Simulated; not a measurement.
# LiC+ (triplet): PBE, BLYP, r2SCAN, B97M-V, PBE0, B3LYP over vertical spin and charge gaps, def2-QZVPP

How well do these functionals follow the top wave-function level for LiC+ (triplet) over vertical spin and charge gaps?

The runs use an electronic-structure code, Gaussian basis; def2-QZVPP, all electrons in the functionals.

The runs, in order: PBE, BLYP, r2SCAN, B97M-V, PBE0, B3LYP, at charge 1, triplet; charge 0, doublet; charge 0, quartet; charge 1, singlet; charge 1, quintet.

2 further runs of the same task are left out: 2 set aside as unsound or not needed.

## Step 1: The geometry

The geometry is a PBE0/def2-TZVP stationary point (not a proven minimum).

2 atoms, charge 1, spin multiplicity 3.

Atoms are counted from 1 here; the program's logs count them from 0.

Bond lengths: C1–Li2 2.280 Å.

No dispersion term is added; B97M-V holds VV10 nonlocal correlation. B3LYP takes the VWN-RPA correlation.

The geometry shown and the zero of energy belong to the point charge 1, triplet. The yardstick, UCCSD(T), and other wave-function levels (R restricted, U unrestricted, valence and pair active spaces) come from earlier runs.

## Step 2: PBE, charge 1, triplet

in.yaml

```yaml
crystal:
  periodic: [false, false, false]
  atoms:
    - {symbol: C, position_ang: [0.000000, 0.000000, 0.000000]}
    - {symbol: Li, position_ang: [0.000000, 0.000000, 2.280000]}
basis:
  gaussian: {orbitals: "def2-QZVPP.json"}
total_charge: 1
magnetization: {spin_polarized: true, initial_magnetization: 2}
hamiltonian: {xc: {name: PBE}}
output: {orbitals: {seedname: orbitals}}
```

Command:

```bash
> dft run in.yaml --threads 1 --pin off --events-out ev --progress --plain --max-ram 2393MiB
```

The program printed (excerpt; [...] marks lines left out):

```text
Functional definition: PBE
  name "PBE"
  cite "Perdew, Burke & Ernzerhof, Phys. Rev. Lett. 77, 3865 (1996) doi:10.1103/PhysRevLett.77.3865"
  parent pbe
[...]
334 factors; their error is unknown
[...]
mean field -1226.53295319 eV, -45.0742546558 hartree, gradient 4.2e-6 eV, S^2 2.002479; 8 other end points of the search recorded, 0 dependent functions left out
reference -1226.53299152 eV, -45.0742560643 hartree; 5, 3 occupied and 87, 89 virtual orbitals, 334 factors
Total energy: -1226.53299152 eV, -45.0742560643 hartree
```

It took 3.2 s on 1 thread of Arm Neoverse V2, shared host.

From the report: ⟨S²⟩ of the determinant 2.002 (pure triplet: 2.00).

## Step 3: PBE, charge 0, doublet

Edit in.yaml of step 2 so:

```diff
@@ -7,4 +7,3 @@
   gaussian: {orbitals: "def2-QZVPP.json"}
-total_charge: 1
-magnetization: {spin_polarized: true, initial_magnetization: 2}
+magnetization: {spin_polarized: true, initial_magnetization: 1}
 hamiltonian: {xc: {name: PBE}}
```

The command is unchanged.

The program printed (excerpt; [...] marks lines left out):

```text
Functional definition: PBE
  name "PBE"
  cite "Perdew, Burke & Ernzerhof, Phys. Rev. Lett. 77, 3865 (1996) doi:10.1103/PhysRevLett.77.3865"
  parent pbe
[...]
334 factors; their error is unknown
[...]
mean field -1233.52536082 eV, -45.3312208966 hartree, gradient 1.1e-5 eV, S^2 1.676070; 18 other end points of the search recorded, 0 dependent functions left out
reference -1233.52541414 eV, -45.3312228562 hartree; 5, 4 occupied and 87, 88 virtual orbitals, 334 factors
Total energy: -1233.52541414 eV, -45.3312228562 hartree
```

It took 15 s on 1 thread of Arm Neoverse V2, shared host.

From the report: ⟨S²⟩ of the determinant 1.676 (pure doublet: 0.75). The determinant is far from a pure spin state, so its energy mixes those of several spin states (harmless only where they are near-degenerate, as at dissociation).

From charge 1, triplet: -674.7 kJ/mol.

## Step 4: PBE, charge 0, quartet

Edit in.yaml of step 3 so:

```diff
@@ -7,3 +7,3 @@
   gaussian: {orbitals: "def2-QZVPP.json"}
-magnetization: {spin_polarized: true, initial_magnetization: 1}
+magnetization: {spin_polarized: true, initial_magnetization: 3}
 hamiltonian: {xc: {name: PBE}}
```

Launched as before.

The program printed (excerpt; [...] marks lines left out):

```text
Functional definition: PBE
  name "PBE"
  cite "Perdew, Burke & Ernzerhof, Phys. Rev. Lett. 77, 3865 (1996) doi:10.1103/PhysRevLett.77.3865"
  parent pbe
[...]
334 factors; their error is unknown
[...]
mean field -1234.04461762 eV, -45.3503032322 hartree, gradient 7.4e-6 eV, S^2 3.751992; 4 other end points of the search recorded, 0 dependent functions left out
reference -1234.04468122 eV, -45.3503055693 hartree; 6, 3 occupied and 86, 89 virtual orbitals, 334 factors
Total energy: -1234.04468122 eV, -45.3503055693 hartree
```

Wall time 2.7 s (1 thread of Arm Neoverse V2, shared host).

From the report: ⟨S²⟩ of the determinant 3.752 (pure quartet: 3.75).

From charge 1, triplet: -724.8 kJ/mol.

## Step 5: PBE, charge 1, singlet

Edit in.yaml of step 4 so:

```diff
@@ -7,3 +7,4 @@
   gaussian: {orbitals: "def2-QZVPP.json"}
-magnetization: {spin_polarized: true, initial_magnetization: 3}
+total_charge: 1
+magnetization: {spin_polarized: true, initial_magnetization: 0}
 hamiltonian: {xc: {name: PBE}}
```

Launched as before.

The program printed (excerpt; [...] marks lines left out):

```text
Functional definition: PBE
  name "PBE"
  cite "Perdew, Burke & Ernzerhof, Phys. Rev. Lett. 77, 3865 (1996) doi:10.1103/PhysRevLett.77.3865"
  parent pbe
[...]
334 factors; their error is unknown
[...]
mean field -1226.21137441 eV, -45.0624368536 hartree, gradient 6.7e-6 eV, S^2 0.965333; 16 other end points of the search recorded, 0 dependent functions left out
reference -1226.21141077 eV, -45.0624381899 hartree; 4, 4 occupied and 88, 88 virtual orbitals, 334 factors
Total energy: -1226.21141077 eV, -45.0624381899 hartree
```

Wall time 10 s (1 thread of Arm Neoverse V2, shared host).

From the report: ⟨S²⟩ of the determinant 0.965 (pure singlet: 0.00). The determinant is far from a pure spin state, so its energy mixes those of several spin states (harmless only where they are near-degenerate, as at dissociation).

From charge 1, triplet: +31.0 kJ/mol.

## Step 6: PBE, charge 1, quintet

Edit in.yaml of step 5 so:

```diff
@@ -8,3 +8,3 @@
 total_charge: 1
-magnetization: {spin_polarized: true, initial_magnetization: 0}
+magnetization: {spin_polarized: true, initial_magnetization: 4}
 hamiltonian: {xc: {name: PBE}}
```

The command is unchanged.

The program printed (excerpt; [...] marks lines left out):

```text
Functional definition: PBE
  name "PBE"
  cite "Perdew, Burke & Ernzerhof, Phys. Rev. Lett. 77, 3865 (1996) doi:10.1103/PhysRevLett.77.3865"
  parent pbe
[...]
334 factors; their error is unknown
[...]
mean field -1222.10775812 eV, -44.9116317365 hartree, gradient 3.1e-5 eV, S^2 6.000008; 0 other end points of the search recorded, 0 dependent functions left out
reference -1222.10779832 eV, -44.9116332138 hartree; 6, 2 occupied and 86, 90 virtual orbitals, 334 factors
Total energy: -1222.10779832 eV, -44.9116332138 hartree
```

It took 1.4 s on 1 thread of Arm Neoverse V2, shared host.

From the report: ⟨S²⟩ of the determinant 6.000 (pure quintet: 6.00).

From charge 1, triplet: +427.0 kJ/mol.

## Step 7: BLYP, charge 1, triplet

Edit in.yaml of step 6 so:

```diff
@@ -8,4 +8,3 @@
 total_charge: 1
-magnetization: {spin_polarized: true, initial_magnetization: 4}
-hamiltonian: {xc: {name: PBE}}
-output: {orbitals: {seedname: orbitals}}
+magnetization: {spin_polarized: true, initial_magnetization: 2}
+hamiltonian: {xc: {name: BLYP}}
```

The command is unchanged.

The program printed (excerpt; [...] marks lines left out):

```text
Functional definition: BLYP
  name "BLYP"
  cite "Becke, Phys. Rev. A 38, 3098 (1988) doi:10.1103/PhysRevA.38.3098"
  cite "Lee, Yang & Parr, Phys. Rev. B 37, 785 (1988) doi:10.1103/PhysRevB.37.785"
[...]
334 factors; their error is unknown
[...]
mean field -1228.52121085 eV, -45.1473217771 hartree, gradient 4.7e-6 eV, S^2 2.002639; 6 other end points of the search recorded, 0 dependent functions left out
reference -1228.52145455 eV, -45.1473307331 hartree; 5, 3 occupied and 87, 89 virtual orbitals, 334 factors
Total energy: -1228.52145455 eV, -45.1473307331 hartree
```

It took 3.6 s on 1 thread of Arm Neoverse V2, shared host.

From the report: ⟨S²⟩ of the determinant 2.003 (pure triplet: 2.00).

## Step 8: BLYP, charge 0, doublet

Edit in.yaml of step 7 so:

```diff
@@ -7,4 +7,3 @@
   gaussian: {orbitals: "def2-QZVPP.json"}
-total_charge: 1
-magnetization: {spin_polarized: true, initial_magnetization: 2}
+magnetization: {spin_polarized: true, initial_magnetization: 1}
 hamiltonian: {xc: {name: BLYP}}
```

Launched as before.

The program printed (excerpt; [...] marks lines left out):

```text
Functional definition: BLYP
  name "BLYP"
  cite "Becke, Phys. Rev. A 38, 3098 (1988) doi:10.1103/PhysRevA.38.3098"
  cite "Lee, Yang & Parr, Phys. Rev. B 37, 785 (1988) doi:10.1103/PhysRevB.37.785"
[...]
334 factors; their error is unknown
[...]
mean field -1235.40830832 eV, -45.4004179410 hartree, gradient 1.5e-5 eV, S^2 1.651943; 14 other end points of the search recorded, 0 dependent functions left out
reference -1235.40857900 eV, -45.4004278883 hartree; 5, 4 occupied and 87, 88 virtual orbitals, 334 factors
Total energy: -1235.40857900 eV, -45.4004278883 hartree
```

Wall time 17 s (1 thread of Arm Neoverse V2, shared host).

From the report: ⟨S²⟩ of the determinant 1.652 (pure doublet: 0.75). The determinant is far from a pure spin state, so its energy mixes those of several spin states (harmless only where they are near-degenerate, as at dissociation).

From charge 1, triplet: -664.5 kJ/mol.

## Step 9: BLYP, charge 0, quartet

Edit in.yaml of step 8 so:

```diff
@@ -7,3 +7,3 @@
   gaussian: {orbitals: "def2-QZVPP.json"}
-magnetization: {spin_polarized: true, initial_magnetization: 1}
+magnetization: {spin_polarized: true, initial_magnetization: 3}
 hamiltonian: {xc: {name: BLYP}}
```

Same command.

The program printed (excerpt; [...] marks lines left out):

```text
Functional definition: BLYP
  name "BLYP"
  cite "Becke, Phys. Rev. A 38, 3098 (1988) doi:10.1103/PhysRevA.38.3098"
  cite "Lee, Yang & Parr, Phys. Rev. B 37, 785 (1988) doi:10.1103/PhysRevB.37.785"
[...]
334 factors; their error is unknown
[...]
mean field -1235.78868473 eV, -45.4143965161 hartree, gradient 8.3e-6 eV, S^2 3.752914; 4 other end points of the search recorded, 0 dependent functions left out
reference -1235.78896517 eV, -45.4144068223 hartree; 6, 3 occupied and 86, 89 virtual orbitals, 334 factors
Total energy: -1235.78896517 eV, -45.4144068223 hartree
```

Run time: 3 s. Hardware: 1 thread of Arm Neoverse V2, shared host.

From the report: ⟨S²⟩ of the determinant 3.753 (pure quartet: 3.75).

From charge 1, triplet: -701.2 kJ/mol.

## Step 10: BLYP, charge 1, singlet

Edit in.yaml of step 9 so:

```diff
@@ -7,3 +7,4 @@
   gaussian: {orbitals: "def2-QZVPP.json"}
-magnetization: {spin_polarized: true, initial_magnetization: 3}
+total_charge: 1
+magnetization: {spin_polarized: true, initial_magnetization: 0}
 hamiltonian: {xc: {name: BLYP}}
```

Same command.

The program printed (excerpt; [...] marks lines left out):

```text
Functional definition: BLYP
  name "BLYP"
  cite "Becke, Phys. Rev. A 38, 3098 (1988) doi:10.1103/PhysRevA.38.3098"
  cite "Lee, Yang & Parr, Phys. Rev. B 37, 785 (1988) doi:10.1103/PhysRevB.37.785"
[...]
334 factors; their error is unknown
[...]
mean field -1228.25221025 eV, -45.1374361875 hartree, gradient 2.1e-6 eV, S^2 0.958034; 15 other end points of the search recorded, 0 dependent functions left out
reference -1228.25245770 eV, -45.1374452810 hartree; 4, 4 occupied and 88, 88 virtual orbitals, 334 factors
Total energy: -1228.25245770 eV, -45.1374452810 hartree
```

It took 11 s on 1 thread of Arm Neoverse V2, shared host.

From the report: ⟨S²⟩ of the determinant 0.958 (pure singlet: 0.00). The determinant is far from a pure spin state, so its energy mixes those of several spin states (harmless only where they are near-degenerate, as at dissociation).

From charge 1, triplet: +26.0 kJ/mol.

## Step 11: BLYP, charge 1, quintet

Edit in.yaml of step 10 so:

```diff
@@ -8,3 +8,3 @@
 total_charge: 1
-magnetization: {spin_polarized: true, initial_magnetization: 0}
+magnetization: {spin_polarized: true, initial_magnetization: 4}
 hamiltonian: {xc: {name: BLYP}}
```

The command is unchanged.

The program printed (excerpt; [...] marks lines left out):

```text
Functional definition: BLYP
  name "BLYP"
  cite "Becke, Phys. Rev. A 38, 3098 (1988) doi:10.1103/PhysRevA.38.3098"
  cite "Lee, Yang & Parr, Phys. Rev. B 37, 785 (1988) doi:10.1103/PhysRevB.37.785"
[...]
334 factors; their error is unknown
[...]
mean field -1223.40048949 eV, -44.9591387383 hartree, gradient 3.8e-5 eV, S^2 6.000009; 0 other end points of the search recorded, 0 dependent functions left out
reference -1223.40077304 eV, -44.9591491583 hartree; 6, 2 occupied and 86, 90 virtual orbitals, 334 factors
Total energy: -1223.40077304 eV, -44.9591491583 hartree
```

Wall time 1.4 s (1 thread of Arm Neoverse V2, shared host).

From the report: ⟨S²⟩ of the determinant 6.000 (pure quintet: 6.00).

From charge 1, triplet: +494.1 kJ/mol.

## Step 12: r2SCAN, charge 1, triplet

Edit in.yaml of step 11 so:

```diff
@@ -8,3 +8,3 @@
 total_charge: 1
-magnetization: {spin_polarized: true, initial_magnetization: 4}
-hamiltonian: {xc: {name: BLYP}}
+magnetization: {spin_polarized: true, initial_magnetization: 2}
+hamiltonian: {xc: {name: r2SCAN}}
```

Launched as before.

The program printed (excerpt; [...] marks lines left out):

```text
Functional definition: r2SCAN
  name "r2SCAN"
  cite "Furness, Kaplan, Ning, Perdew & Sun, J. Phys. Chem. Lett. 11, 8208 (2020) doi:10.1021/acs.jpclett.0c02405"
  cite "Furness, Kaplan, Ning, Perdew & Sun, J. Phys. Chem. Lett. 11, 9248 (2020) doi:10.1021/acs.jpclett.0c03077"
  parent r2scan
[...]
334 factors; their error is unknown
[...]
mean field -1228.14514373 eV, -45.1335015653 hartree, gradient 3.3e-5 eV, S^2 2.005642; 3 other end points of the search recorded, 0 dependent functions left out
reference -1228.14515676 eV, -45.1335020441 hartree; 5, 3 occupied and 87, 89 virtual orbitals, 334 factors
Total energy: -1228.14515676 eV, -45.1335020441 hartree
```

It took 4.3 s on 1 thread of Arm Neoverse V2, shared host.

From the report: ⟨S²⟩ of the determinant 2.006 (pure triplet: 2.00).

## Step 13: r2SCAN, charge 0, doublet

Edit in.yaml of step 12 so:

```diff
@@ -7,4 +7,3 @@
   gaussian: {orbitals: "def2-QZVPP.json"}
-total_charge: 1
-magnetization: {spin_polarized: true, initial_magnetization: 2}
+magnetization: {spin_polarized: true, initial_magnetization: 1}
 hamiltonian: {xc: {name: r2SCAN}}
```

Same command.

The program printed (excerpt; [...] marks lines left out):

```text
Functional definition: r2SCAN
  name "r2SCAN"
  cite "Furness, Kaplan, Ning, Perdew & Sun, J. Phys. Chem. Lett. 11, 8208 (2020) doi:10.1021/acs.jpclett.0c02405"
  cite "Furness, Kaplan, Ning, Perdew & Sun, J. Phys. Chem. Lett. 11, 9248 (2020) doi:10.1021/acs.jpclett.0c03077"
  parent r2scan
[...]
334 factors; their error is unknown
[...]
mean field -1234.98351642 eV, -45.3848071266 hartree, gradient 4.7e-6 eV, S^2 1.719387; 15 other end points of the search recorded, 0 dependent functions left out
reference -1234.98354841 eV, -45.3848083022 hartree; 5, 4 occupied and 87, 88 virtual orbitals, 334 factors
Total energy: -1234.98354841 eV, -45.3848083022 hartree
```

Wall time 26 s (1 thread of Arm Neoverse V2, shared host).

From the report: ⟨S²⟩ of the determinant 1.719 (pure doublet: 0.75). The determinant is far from a pure spin state, so its energy mixes those of several spin states (harmless only where they are near-degenerate, as at dissociation).

From charge 1, triplet: -659.8 kJ/mol.

## Step 14: r2SCAN, charge 0, quartet

Edit in.yaml of step 13 so:

```diff
@@ -7,3 +7,3 @@
   gaussian: {orbitals: "def2-QZVPP.json"}
-magnetization: {spin_polarized: true, initial_magnetization: 1}
+magnetization: {spin_polarized: true, initial_magnetization: 3}
 hamiltonian: {xc: {name: r2SCAN}}
```

Same command.

The program printed (excerpt; [...] marks lines left out):

```text
Functional definition: r2SCAN
  name "r2SCAN"
  cite "Furness, Kaplan, Ning, Perdew & Sun, J. Phys. Chem. Lett. 11, 8208 (2020) doi:10.1021/acs.jpclett.0c02405"
  cite "Furness, Kaplan, Ning, Perdew & Sun, J. Phys. Chem. Lett. 11, 9248 (2020) doi:10.1021/acs.jpclett.0c03077"
  parent r2scan
[...]
334 factors; their error is unknown
[...]
mean field -1235.55958627 eV, -45.4059773031 hartree, gradient 6.9e-5 eV, S^2 3.753534; 0 other end points of the search recorded, 0 dependent functions left out
reference -1235.55961983 eV, -45.4059785363 hartree; 6, 3 occupied and 86, 89 virtual orbitals, 334 factors
Total energy: -1235.55961983 eV, -45.4059785363 hartree
```

It took 2.4 s on 1 thread of Arm Neoverse V2, shared host.

From the report: ⟨S²⟩ of the determinant 3.754 (pure quartet: 3.75).

From charge 1, triplet: -715.4 kJ/mol.

## Step 15: r2SCAN, charge 1, singlet

Edit in.yaml of step 14 so:

```diff
@@ -7,3 +7,4 @@
   gaussian: {orbitals: "def2-QZVPP.json"}
-magnetization: {spin_polarized: true, initial_magnetization: 3}
+total_charge: 1
+magnetization: {spin_polarized: true, initial_magnetization: 0}
 hamiltonian: {xc: {name: r2SCAN}}
```

Launched as before.

The program printed (excerpt; [...] marks lines left out):

```text
Functional definition: r2SCAN
  name "r2SCAN"
  cite "Furness, Kaplan, Ning, Perdew & Sun, J. Phys. Chem. Lett. 11, 8208 (2020) doi:10.1021/acs.jpclett.0c02405"
  cite "Furness, Kaplan, Ning, Perdew & Sun, J. Phys. Chem. Lett. 11, 9248 (2020) doi:10.1021/acs.jpclett.0c03077"
  parent r2scan
[...]
334 factors; their error is unknown
[...]
mean field -1227.66617056 eV, -45.1158996259 hartree, gradient 9.5e-6 eV, S^2 0.984026; 13 other end points of the search recorded, 0 dependent functions left out
reference -1227.66618349 eV, -45.1159001014 hartree; 4, 4 occupied and 88, 88 virtual orbitals, 334 factors
Total energy: -1227.66618349 eV, -45.1159001014 hartree
```

Wall time 21 s (1 thread of Arm Neoverse V2, shared host).

From the report: ⟨S²⟩ of the determinant 0.984 (pure singlet: 0.00). The determinant is far from a pure spin state, so its energy mixes those of several spin states (harmless only where they are near-degenerate, as at dissociation).

From charge 1, triplet: +46.2 kJ/mol.

## Step 16: r2SCAN, charge 1, quintet

Edit in.yaml of step 15 so:

```diff
@@ -8,3 +8,3 @@
 total_charge: 1
-magnetization: {spin_polarized: true, initial_magnetization: 0}
+magnetization: {spin_polarized: true, initial_magnetization: 4}
 hamiltonian: {xc: {name: r2SCAN}}
```

Launched as before.

The program printed (excerpt; [...] marks lines left out):

```text
Functional definition: r2SCAN
  name "r2SCAN"
  cite "Furness, Kaplan, Ning, Perdew & Sun, J. Phys. Chem. Lett. 11, 8208 (2020) doi:10.1021/acs.jpclett.0c02405"
  cite "Furness, Kaplan, Ning, Perdew & Sun, J. Phys. Chem. Lett. 11, 9248 (2020) doi:10.1021/acs.jpclett.0c03077"
  parent r2scan
[...]
334 factors; their error is unknown
[...]
mean field -1224.25101596 eV, -44.9903950094 hartree, gradient 3.4e-5 eV, S^2 6.000017; 0 other end points of the search recorded, 0 dependent functions left out
reference -1224.25102996 eV, -44.9903955240 hartree; 6, 2 occupied and 86, 90 virtual orbitals, 334 factors
Total energy: -1224.25102996 eV, -44.9903955240 hartree
```

Run time: 2.1 s. Hardware: 1 thread of Arm Neoverse V2, shared host.

From the report: ⟨S²⟩ of the determinant 6.000 (pure quintet: 6.00).

From charge 1, triplet: +375.7 kJ/mol.

## Step 17: B97M-V, charge 1, triplet

Edit in.yaml of step 16 so:

```diff
@@ -8,3 +8,3 @@
 total_charge: 1
-magnetization: {spin_polarized: true, initial_magnetization: 4}
-hamiltonian: {xc: {name: r2SCAN}}
+magnetization: {spin_polarized: true, initial_magnetization: 2}
+hamiltonian: {xc: {name: B97M-V}}
```

Launched as before.

The program printed (excerpt; [...] marks lines left out):

```text
Functional definition: B97M-V
  name "B97M-V"
  cite "Mardirossian & Head-Gordon, J. Chem. Phys. 142, 074111 (2015) doi:10.1063/1.4907719"
  cite "Becke, J. Chem. Phys. 107, 8554 (1997) doi:10.1063/1.475007"
  cite "Vydrov & Van Voorhis, J. Chem. Phys. 133, 244103 (2010) doi:10.1063/1.3521275"
  # Of w^i u^j: cxij and so on, Table III.
[...]
  gx(w, u) = cx00 + cx01*u + cx02*u^2 + (cx10 + cx11*u)*w
[...]
  gos(w, u) = cos00 + cos01*u + cos03*u^3 + cos10*w + cos32*w^3*u^2
[...]
      + integral(e_c_pw_mod_opposite_spin*gos(b97_w_opposite, b97_u_opposite)) + vv10(b, c)
334 factors; their error is unknown
[...]
mean field -1229.64551725 eV, -45.1886392753 hartree, gradient 1.9e-5 eV, S^2 2.004307; 6 other end points of the search recorded, 0 dependent functions left out
reference -1229.64556956 eV, -45.1886411975 hartree; 5, 3 occupied and 87, 89 virtual orbitals, 334 factors
Total energy: -1229.64556956 eV, -45.1886411975 hartree
```

It took 10 s on 1 thread of Arm Neoverse V2, shared host.

From the report: ⟨S²⟩ of the determinant 2.004 (pure triplet: 2.00).

## Step 18: B97M-V, charge 0, doublet

Edit in.yaml of step 17 so:

```diff
@@ -7,4 +7,3 @@
   gaussian: {orbitals: "def2-QZVPP.json"}
-total_charge: 1
-magnetization: {spin_polarized: true, initial_magnetization: 2}
+magnetization: {spin_polarized: true, initial_magnetization: 1}
 hamiltonian: {xc: {name: B97M-V}}
```

The command is unchanged.

The program printed (excerpt; [...] marks lines left out):

```text
Functional definition: B97M-V
  name "B97M-V"
  cite "Mardirossian & Head-Gordon, J. Chem. Phys. 142, 074111 (2015) doi:10.1063/1.4907719"
  cite "Becke, J. Chem. Phys. 107, 8554 (1997) doi:10.1063/1.475007"
  cite "Vydrov & Van Voorhis, J. Chem. Phys. 133, 244103 (2010) doi:10.1063/1.3521275"
  # Of w^i u^j: cxij and so on, Table III.
[...]
  gx(w, u) = cx00 + cx01*u + cx02*u^2 + (cx10 + cx11*u)*w
[...]
  gos(w, u) = cos00 + cos01*u + cos03*u^3 + cos10*w + cos32*w^3*u^2
[...]
      + integral(e_c_pw_mod_opposite_spin*gos(b97_w_opposite, b97_u_opposite)) + vv10(b, c)
334 factors; their error is unknown
[...]
mean field -1236.18794002 eV, -45.4290688773 hartree, gradient 8.5e-6 eV, S^2 1.613198; 21 other end points of the search recorded, 0 dependent functions left out
reference -1236.18801890 eV, -45.4290717763 hartree; 5, 4 occupied and 87, 88 virtual orbitals, 334 factors
Total energy: -1236.18801890 eV, -45.4290717763 hartree
```

It took 47 s on 1 thread of Arm Neoverse V2, shared host.

From the report: ⟨S²⟩ of the determinant 1.613 (pure doublet: 0.75). The determinant is far from a pure spin state, so its energy mixes those of several spin states (harmless only where they are near-degenerate, as at dissociation).

From charge 1, triplet: -631.3 kJ/mol.

[end of part 1 of 2]
